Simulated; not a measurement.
# CH3O3S radical: one molecule under many settings, part 2 of 2

Gaussian basis; the settings change from run to run. The steps go on from the part before.

## Step 6: wB97/def2-mTZVPP

Options: the search for lower states set to full.

in.yaml

```yaml
crystal:
  periodic: [false, false, false]
  atoms:
    - {symbol: C, position_ang: [0.840597, 0.685670, 0.514354]}
    - {symbol: S, position_ang: [-0.138395, -0.192722, -0.591518]}
    - {symbol: O, position_ang: [-0.518179, 0.678217, -1.650415]}
    - {symbol: O, position_ang: [0.467428, -1.462448, -0.836037]}
    - {symbol: O, position_ang: [-1.469444, -0.438032, 0.248544]}
    - {symbol: H, position_ang: [1.871553, 0.384015, 0.628848]}
    - {symbol: H, position_ang: [0.442099, 1.590001, 0.952154]}
    - {symbol: H, position_ang: [-1.403460, -1.301702, 0.678269]}
basis:
  gaussian: {orbitals: def2-mTZVPP}
magnetization: {spin_polarized: true, initial_magnetization: 1}
hamiltonian: {xc: {name: wB97}}
scf: {lower_state_search: full}
output: {forces: true}
```

On the command line:

```console
$ dft run in.yaml --threads 4 --pin off --events-out ev --progress --plain --max-ram 10444MiB
```

The program printed, shortened:

```text
Functional definition: wB97
  name "wB97"
  cite "Chai & Head-Gordon, J. Chem. Phys. 128, 084106 (2008) doi:10.1063/1.2834918"
  cite "Becke, J. Chem. Phys. 107, 8554 (1997) doi:10.1063/1.475007"
[...]
  # The coefficients of nought are those of the uniform gas.
[...]
      + integral(e_c_pw_opposite_spin*poly(b97_u_opposite, 1, cos1, cos2, cos3, cos4))
1059 factors; their error is unknown
424 factors; integrals over basis functions are off by at most 2.4e-5 eV
[...]
mean field -18060.42169705 eV, -663.7082555732 hartree, gradient 6.6e-5 eV, S^2 0.755253; 3 other end points of the search recorded, 0 dependent functions left out
[...]
reference -18060.42169104 eV, -663.7082553521 hartree; 25, 24 occupied and 108, 109 virtual orbitals, 1059 factors
Total energy: -18060.42169104 eV, -663.7082553521 hartree
Atom 0 at     0.840597     0.685670     0.514354 Å, force     0.248525     0.238089     0.311716 eV/Å
Atom 1 at    -0.138395    -0.192722    -0.591518 Å, force     0.376903     0.473173     0.660985 eV/Å
Atom 2 at    -0.518179     0.678217    -1.650415 Å, force    -0.517838     1.170890    -1.360683 eV/Å
Atom 3 at     0.467428    -1.462448    -0.836037 Å, force     0.764636    -1.666759    -0.239422 eV/Å
Atom 4 at    -1.469444    -0.438032     0.248544 Å, force    -0.851676    -0.147363     0.566512 eV/Å
Atom 5 at     1.871553     0.384015     0.628848 Å, force     0.070937    -0.050217    -0.000966 eV/Å
Atom 6 at     0.442099     1.590001     0.952154 Å, force    -0.051754     0.055091     0.018598 eV/Å
Atom 7 at    -1.403460    -1.301702     0.678269 Å, force    -0.039733    -0.072905     0.043260 eV/Å
Dipole moment:     0.154317     0.058333     0.803258 e Å
```

Run time: 12 s. Hardware: 4 threads of Arm Neoverse V2, shared host; peak memory 0.44 GiB.

Largest force 1.868 eV/Å, dipole 3.94 D, ⟨S²⟩ 0.755.

## Step 7: B2GP-PLYP/def2-SVP

Changes to in.yaml since step 6:

```diff
@@ -12,6 +12,5 @@
 basis:
-  gaussian: {orbitals: def2-mTZVPP}
+  gaussian: {orbitals: def2-SVP}
 magnetization: {spin_polarized: true, initial_magnetization: 1}
-hamiltonian: {xc: {name: wB97}}
-scf: {lower_state_search: full}
+hamiltonian: {xc: {name: B2GP-PLYP}}
 output: {forces: true}
```

Launched as before.

The program printed, shortened:

```text
Functional definition: B2GP-PLYP
  name "B2GP-PLYP"
  cite "Karton, Tarnopolsky, Lamère, Schatz & Martin, J. Phys. Chem. A 112, 12868 (2008) doi:10.1021/jp801805p"
  cite "Becke, Phys. Rev. A 38, 3098 (1988) doi:10.1103/PhysRevA.38.3098"
  cite "Lee, Yang & Parr, Phys. Rev. B 37, 785 (1988) doi:10.1103/PhysRevB.37.785"
[...]
843 factors; integrals over basis functions are off by at most 1.2e-3 eV
[...]
mean field -18026.62823042 eV, -662.4663685804 hartree, gradient 4.4e-6 eV, S^2 0.757090; 0 other end points of the search recorded, 0 dependent functions left out
9 core orbitals not correlated: weight in the atoms' cores, before any rotation towards them, 1.000 or more for the frozen orbitals, at most 0.000 for the correlated occupied ones
reference -18026.62831362 eV, -662.4663716380 hartree; 16, 15 occupied and 64, 65 virtual orbitals, 843 factors
second order -25.53048672 eV of doubles, -0.00000000 eV of singles
[...]
Total energy: -18035.81928884 eV, -662.8041337475 hartree
Atom 0 at     0.840597     0.685670     0.514354 Å, force     0.107515     0.086933     0.286677 eV/Å
Atom 1 at    -0.138395    -0.192722    -0.591518 Å, force     0.259410     0.358199     0.322791 eV/Å
Atom 2 at    -0.518179     0.678217    -1.650415 Å, force    -0.427349     1.109238    -1.207629 eV/Å
Atom 3 at     0.467428    -1.462448    -0.836037 Å, force     0.735298    -1.519672    -0.164882 eV/Å
Atom 4 at    -1.469444    -0.438032     0.248544 Å, force    -0.812211    -0.131020     0.603425 eV/Å
Atom 5 at     1.871553     0.384015     0.628848 Å, force     0.257975    -0.050486     0.015176 eV/Å
Atom 6 at     0.442099     1.590001     0.952154 Å, force    -0.083210     0.216429     0.088955 eV/Å
Atom 7 at    -1.403460    -1.301702     0.678269 Å, force    -0.037428    -0.069621     0.055487 eV/Å
Dipole moment:     0.160123     0.029704     0.787818 e Å
```

It took 4 s on 4 threads of Arm Neoverse V2, shared host; peak memory 0.27 GiB.

Largest force 1.696 eV/Å, dipole 3.86 D, ⟨S²⟩ 0.757.

## Step 8: B3LYP/6-31G

Set apart from the defaults: charge +1, multiplicity 1, D3(BJ) dispersion, the search for lower states set to light.

Changes to in.yaml since step 7:

```diff
@@ -12,5 +12,5 @@
 basis:
-  gaussian: {orbitals: def2-SVP}
-magnetization: {spin_polarized: true, initial_magnetization: 1}
-hamiltonian: {xc: {name: B2GP-PLYP}}
-output: {forces: true}
+  gaussian: {orbitals: 6-31G}
+total_charge: 1
+hamiltonian: {xc: {name: B3LYP}, dispersion: d3bj}
+scf: {lower_state_search: light}
```

Launched as before.

The program printed, shortened:

```text
Functional definition: B3LYP
  name "B3LYP"
  cite "Stephens, Devlin, Chabalowski & Frisch, J. Phys. Chem. 98, 11623 (1994) doi:10.1021/j100096a001"
  cite "Becke, Phys. Rev. A 38, 3098 (1988) doi:10.1103/PhysRevA.38.3098"
  cite "Lee, Yang & Parr, Phys. Rev. B 37, 785 (1988) doi:10.1103/PhysRevB.37.785"
  cite "Vosko, Wilk & Nusair, Can. J. Phys. 58, 1200 (1980) doi:10.1139/p80-159"
[...]
594 factors; integrals over basis functions are off by at most 2.5e-4 eV
[...]
mean field -18037.60771798 eV, -662.8698573061 hartree, gradient 2.6e-5 eV, S^2 0.000000; 0 other end points of the search recorded, 0 dependent functions left out
reference -18037.60789518 eV, -662.8698638180 hartree; 24, 24 occupied and 31, 31 virtual orbitals, 594 factors
Total energy: -18037.91198876 eV, -662.8810390511 hartree
```

Run time: 0.6 s. Hardware: 4 threads of Arm Neoverse V2, shared host.

## Step 9: PBE/cc-pVTZ

This run has restricted open-shell orbitals, density fitting with def2-universal-jkfit, D4 dispersion.

Changes to in.yaml since step 8:

```diff
@@ -12,5 +12,4 @@
 basis:
-  gaussian: {orbitals: 6-31G}
-total_charge: 1
-hamiltonian: {xc: {name: B3LYP}, dispersion: d3bj}
-scf: {lower_state_search: light}
+  gaussian: {orbitals: cc-pVTZ, fitting: {mean_field: def2-universal-jkfit}}
+magnetization: {spin_polarized: false, initial_magnetization: 1}
+hamiltonian: {xc: {name: PBE}, dispersion: d4}
```

The command is unchanged.

The program printed:

```text
Functional definition: PBE
  name "PBE"
  cite "Perdew, Burke & Ernzerhof, Phys. Rev. Lett. 77, 3865 (1996) doi:10.1103/PhysRevLett.77.3865"
  parent pbe
  parameter kappa = 0.804
  parameter beta = 0.06672455060314922
  exchange = pbe_x(kappa = kappa, mu = beta*pi^2/3)
  correlation = pbe_c(beta = beta)
488 factors; integrals over basis functions are off by at most 9.4e-1 eV
mean field evaluation 1: about -18037.1412 eV, gradient 9.3e1 eV
mean field evaluation 2: about -18037.1416 eV, gradient 9.3e1 eV
mean field evaluation 4: about -18047.1717 eV, gradient 3.9e1 eV
mean field evaluation 8: about -18050.5839 eV, gradient 9.8e-1 eV
mean field evaluation 16: about -18050.5857 eV, gradient 2.8e-4 eV
mean field -18050.58566485 eV, -663.3467880568 hartree, gradient 5.3e-5 eV, S^2 0.750000; 0 other end points of the search recorded, 0 dependent functions left out
reference -18050.58569193 eV, -663.3467890520 hartree; 25, 24 occupied and 171, 172 virtual orbitals, 488 factors
Total energy: -18050.76168316 eV, -663.3532566106 hartree
```

Run time: 2.1 s. Hardware: 4 threads of Arm Neoverse V2, shared host; peak memory 0.32 GiB.

## Step 10: HF/aug-cc-pVDZ

Options: density fitting with def2-universal-jkfit, relativity set to scalar, high accuracy, the search for lower states set to off.

Changes to in.yaml since step 9:

```diff
@@ -12,4 +12,7 @@
 basis:
-  gaussian: {orbitals: cc-pVTZ, fitting: {mean_field: def2-universal-jkfit}}
-magnetization: {spin_polarized: false, initial_magnetization: 1}
-hamiltonian: {xc: {name: PBE}, dispersion: d4}
+  gaussian: {orbitals: aug-cc-pVDZ, fitting: {mean_field: def2-universal-jkfit}}
+magnetization: {spin_polarized: true, initial_magnetization: 1}
+hamiltonian: {xc: {name: HF}, pseudopotentials: {relativity: scalar}}
+accuracy: high
+scf: {lower_state_search: off}
+output: {forces: true}
```

The command is unchanged.

The program printed, shortened:

```text
Functional definition: HF
  name "HF"
  cite "Fock, Z. Phys. 61, 126 (1930) doi:10.1007/BF01340294"
  parent pbe
[...]
488 factors; integrals over basis functions are off by at most 2.4e-1 eV
[...]
mean field -18034.45384225 eV, -662.7539545108 hartree, gradient 7.5e-8 eV, S^2 0.762514; 0 other end points of the search recorded, 0 dependent functions left out
[...]
reference -18034.45384225 eV, -662.7539545108 hartree; 25, 24 occupied and 121, 122 virtual orbitals, 488 factors
Total energy: -18034.45384225 eV, -662.7539545108 hartree
Relativity: scalar
Atom 0 at     0.840597     0.685670     0.514354 Å, force     0.551352     0.395596     0.653497 eV/Å
Atom 1 at    -0.138395    -0.192722    -0.591518 Å, force    -0.408556     0.324571     0.326606 eV/Å
Atom 2 at    -0.518179     0.678217    -1.650415 Å, force    -0.266439     0.600141    -0.894549 eV/Å
Atom 3 at     0.467428    -1.462448    -0.836037 Å, force     0.448930    -1.022337    -0.179161 eV/Å
Atom 4 at    -1.469444    -0.438032     0.248544 Å, force    -0.048289    -1.062675     0.629742 eV/Å
Atom 5 at     1.871553     0.384015     0.628848 Å, force    -0.117042     0.002857    -0.038681 eV/Å
Atom 6 at     0.442099     1.590001     0.952154 Å, force     0.006705    -0.093781    -0.101271 eV/Å
Atom 7 at    -1.403460    -1.301702     0.678269 Å, force    -0.166661     0.855630    -0.396183 eV/Å
Dipole moment:     0.188544     0.085243     0.906174 e Å
Checks for a lower state left out: stability, starts, cluster_reference, orbital_swaps, neighbouring_geometries, increment
```

It took 0.65 s on 4 threads of Arm Neoverse V2, shared host.

Largest force 1.236 eV/Å, dipole 4.46 D, ⟨S²⟩ 0.763.

## Step 11: All runs side by side

```
             level  charge  multiplicity  geometry  functions  energy (eV)    time
  r2SCAN/def2-SVPD       1             1   relaxed        140   -18033.849   3.9 s
 B2GP-PLYP/cc-pVTZ       0             2    shaken        196   -18049.830    14 s
  wB97/aug-pcseg-2       1             1   relaxed        303   -18051.657   9.5 s
      BLYP/cc-pVDZ       0             2    shaken         89   -18050.947   1.4 s
  wB97/def2-mTZVPP       0             2   relaxed        133   -18060.422    12 s
B2GP-PLYP/def2-SVP       0             2   relaxed         89   -18035.819     4 s
       B3LYP/6-31G       1             1   relaxed         55   -18037.912   0.6 s
       PBE/cc-pVTZ       0             2   relaxed        196   -18050.762   2.1 s
    HF/aug-cc-pVDZ       0             2   relaxed        146   -18034.454  0.65 s
```

## Step 12: Results

The summary covers parts 1 to 2.

```
                                         quantity                    value
                                             runs                        9
                                         quickest       B3LYP/6-31G, 0.6 s
                                          slowest  B2GP-PLYP/cc-pVTZ, 14 s
spread of total energies, same state and geometry                  26.0 eV
                  dipole, same state and geometry           3.86 to 4.46 D
```

**Reading.** Run time spans a factor of 23, from B3LYP/6-31G to B2GP-PLYP/cc-pVTZ. The jobs differ in tasks and options as well as level. Total energies at one charge and spin differ by 26 eV between levels, so only differences within one level mean anything. Some of these runs are scalar-relativistic and others not, which shifts the totals of all-electron atoms past neon by several eV an atom and more; core potentials, where a basis has them, take the core out of the total altogether. At the PBE0-D4/def2-TZVP geometry and in the same state, the sound runs without point charges leave forces up to 1.87 eV/Å (wB97/def2-mTZVPP), against 34.8 eV/Å where the atoms were moved. At that geometry and state the dipole changes by 16 % between the lowest and highest value.
